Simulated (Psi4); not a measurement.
# NH3 (ammonia): HF/def2-TZVPPD

What is the energy change on altering one bond length of NH3 (ammonia) at HF/def2-TZVPPD? 

The calculation is run with Psi4 1.11.

**What was measured.**

NIST CCCBDB quotes, for the gas: dipole moment 1.47 D.

How close the calculation comes is told below.

### 1 The system as given

NH3: 4 atoms, total charge 0, spin state singlet. As SMILES, `N`. The shape is that of a PBE0-D4/def2-TZVP optimisation.

Bond lengths: N1–H2 1.013 Å, N1–H3 1.013 Å, N1–H4 1.013 Å. Angles: H2–N1–H3 107.1°, H2–N1–H4 107.1°, H3–N1–H4 107.1°.

### 2 Energy and forces at HF/def2-TZVPPD

Input file calc.py:

```python
import psi4

psi4.set_memory(2200000000)
psi4.set_num_threads(1)
psi4.core.set_output_file('output.dat', False)

mol = psi4.geometry("""
0 1
N     -0.069910     0.249470     0.110930
H      0.490470    -0.301820     0.749180
H     -0.887480    -0.301940    -0.118910
H      0.466920     0.354280    -0.741200
units angstrom
symmetry c1
no_reorient
no_com
""")

psi4.set_options({
    'basis': 'def2-TZVPPD',
    'puream': True,
    'e_convergence': 1e-09,
    'd_convergence': 1e-08,
    'scf_type': 'pk',
})

energy_value, wavefunction = psi4.gradient("scf", return_wfn=True)
psi4.oeprop(wavefunction, "WIBERG_LOWDIN_INDICES", "MAYER_INDICES", "DIPOLE", title="SCF")
print('gradient / Eh bohr^-1')
print(energy_value.np.round(6))
print(f'energy = {wavefunction.energy():.10f} Eh')
```

Launch:

```sh
python calc.py
```

output.dat:

```text
[...]
  Running in c1 symmetry.
[...]
  Nuclear repulsion =   11.949539011427511
[...]
  Multiplicity = 1
[...]
  Nalpha       = 5
  Nbeta        = 5
[...]
    Number of basis functions: 88
[...]
   @RHF iter   1:   -56.13329024727393   -4.58350e-01   5.01702e-03 DIIS/ADIIS
[...]
   @RHF iter  10:   -56.22194581390590   -5.40012e-12   3.60429e-09 DIIS
[...]
    Orbital Energies [Eh]
    ---------------------
    Doubly Occupied:
       1A    -15.540578     2A     -1.140911     3A     -0.628831
       4A     -0.628826     5A     -0.428239
[...]
  @RHF Final Energy:   -56.22194581390590
   => Energetics <=
    Nuclear Repulsion Energy =             11.9495390114275111
    One-Electron Energy =                 -99.6082000235860789
    Two-Electron Energy =                  31.4367151982526707
    Total Energy =                        -56.2219458139059043
[...]
  -Total Gradient:
     Atom            X                  Y                   Z
    ------   -----------------  -----------------  -----------------
       1       -0.003635110762     0.012960216447     0.005760217497
       2        0.006665449254    -0.006871896346     0.007253125919
       3       -0.009416530043    -0.006871216924    -0.002878100479
       4        0.006386191550     0.000782896823    -0.010135242937
[...]
 Multipole Moments:
 ------------------------------------------------------------------------------------
     Multipole            Electronic (a.u.)      Nuclear  (a.u.)        Total (a.u.)
 ------------------------------------------------------------------------------------
 L = 1.  Multiply by 2.5417464519 to convert [e a0] to [Debye]
 Dipole X            :          0.9486281           -0.7926645            0.1559636
 Dipole Y            :         -3.3851327            2.8285610           -0.5565718
 Dipole Z            :         -1.5052471            1.2577639           -0.2474832
 Magnitude           :                                                    0.6287644
[...]
```

On the terminal:

```text
gradient / Eh bohr^-1
[[-0.003635  0.01296   0.00576 ]
 [ 0.006665 -0.006872  0.007253]
 [-0.009417 -0.006871 -0.002878]
 [ 0.006386  0.000783 -0.010135]]
energy = -56.2219458139 Eh
```

It took 11 s on 1 thread of Intel Xeon at 2.50GHz (Skylake/Cascade Lake), shared host; peak memory 0.31 GiB.

### 3 The distorted shape: the energy at HF/def2-TZVPPD

Input file input.json:

```json
{
  "schema_name": "qcschema_input",
  "schema_version": 1,
  "molecule": {
    "schema_name": "qcschema_molecule",
    "schema_version": 2,
    "symbols": ["N", "H", "H", "H"],
    "geometry": [-0.63938694, 0.37238943, 1.01484529, 0.41957778, -0.66939769, 2.22096299, -2.18437033, -0.66962445, 0.58051064, 0.88235092, 0.66949217, -1.400665],
    "molecular_charge": 0,
    "molecular_multiplicity": 1,
    "fix_symmetry": "c1"
  },
  "driver": "energy",
  "model": {
    "method": "scf",
    "basis": "def2-TZVPPD"
  },
  "keywords": {
    "puream": true,
    "e_convergence": 1e-09,
    "d_convergence": 1e-08,
    "scf_type": "pk",
    "scf_properties": ["QUADRUPOLE", "MULLIKEN_CHARGES", "MAYER_INDICES"]
  }
}
```

Launch:

```sh
psi4 --qcschema input.json -n 1 --memory 2200MB
```

stdout:

```text
[...]
  Running in c1 symmetry.
[...]
  Nuclear repulsion =   10.594475564594017
[...]
  Multiplicity = 1
[...]
  Nalpha       = 5
  Nbeta        = 5
[...]
    Number of basis functions: 88
[...]
   @RHF iter   1:   -56.00333818765900   -5.90294e-01   5.25809e-03 DIIS/ADIIS
[...]
   @RHF iter  12:   -56.12345817849139   -2.79243e-12   2.11597e-09 DIIS
[...]
    Orbital Energies [Eh]
    ---------------------
    Doubly Occupied:
       1A    -15.586423     2A     -1.105379     3A     -0.637203
       4A     -0.516950     5A     -0.419297
[...]
  @RHF Final Energy:   -56.12345817849139
   => Energetics <=
    Nuclear Repulsion Energy =             10.5944755645940170
    One-Electron Energy =                 -96.9053630920141984
    Two-Electron Energy =                  30.1874293489287879
    Total Energy =                        -56.1234581784913900
[...]
 Multipole Moments:
 ------------------------------------------------------------------------------------
     Multipole            Electronic (a.u.)      Nuclear  (a.u.)        Total (a.u.)
 ------------------------------------------------------------------------------------
 L = 1.  Multiply by 2.5417464519 to convert [e a0] to [Debye]
 Dipole X            :         -0.3104988            0.4226627            0.1121639
 Dipole Y            :          0.1831766           -0.7291268           -0.5459502
 Dipole Z            :          0.4928247           -0.6707823           -0.1779576
 Magnitude           :                                                    0.5850738
 L = 2.  Multiply by 1.3450342976 to convert [e a0^2] to [Debye ang]
 Quadrupole XX       :        -10.6202540            5.7346590           -4.8855949
 Quadrupole XY       :         -0.5552327            1.1130251            0.5577924
[...]
  Mulliken Charges: (a.u.)
   Center  Symbol    Alpha    Beta     Spin     Total
       1     N     3.69966  3.69966  0.00000 -0.39933
       2     H     0.43585  0.43585  0.00000  0.12830
       3     H     0.43585  0.43585  0.00000  0.12830
       4     H     0.42864  0.42864  0.00000  0.14273
   Total alpha =  5.00000, Total beta =  5.00000, Total charge = -0.00000
  Mayer Bond Indices:
[...]
```

The result, in JSON:

```text
{
 "driver": "energy",
 "model": {
  "method": "scf",
  "basis": "def2-TZVPPD"
 },
 "success": true,
 "return_result": -56.12345817849139,
 "properties": {
  "calcinfo_nbasis": 88,
  "calcinfo_nmo": 88,
  "calcinfo_nalpha": 5,
  "calcinfo_nbeta": 5,
  "calcinfo_natom": 4,
  "nuclear_repulsion_energy": 10.594475564594017,
  "return_energy": -56.12345817849139,
  "scf_one_electron_energy": -96.9053630920142,
  "scf_two_electron_energy": 30.187429348928788,
  "scf_dipole_moment": [0.11216386629971947, -0.5459502409399342, -0.17795764371365552],
  "scf_total_energy": -56.12345817849139,
  "scf_iterations": 12
 }
}
```

Wall time 5.1 s (1 thread of Intel Xeon at 2.50GHz (Skylake/Cascade Lake), shared host); peak memory 0.31 GiB.

### 4 What came out

At HF/def2-TZVPPD:

```
                                                         quantity         value
                                        first shape: total energy  -56.22195 Eh
                                       first shape: dipole moment        1.60 D
                                         first shape: HOMO energy     -11.65 eV
                                         first shape: LUMO energy       2.15 eV
                                       first shape: HOMO–LUMO gap      13.80 eV
                            first shape: largest force on an atom    0.753 eV/Å
                                    distorted shape: total energy  -56.12346 Eh
                                   distorted shape: dipole moment        1.49 D
                                     distorted shape: HOMO energy     -11.41 eV
                                     distorted shape: LUMO energy       1.70 eV
                                   distorted shape: HOMO–LUMO gap      13.11 eV
energy change with the N1–H4 bond stretched from 1.013 to 1.519 Å      2.680 eV
```

What this shows: With the N1–H4 bond stretched from 1.013 to 1.519 Å the energy rises by 2.68 eV (259 kJ/mol). The first shape isn't relaxed at this level, so the change isn't measured from a minimum. The largest force (first shape) is 0.75 eV/Å: the shape isn't a stationary point for this species at this level. The measured dipole moment is 1.47 D (NIST CCCBDB); the computed value is 0.13 D (9 %) too high.
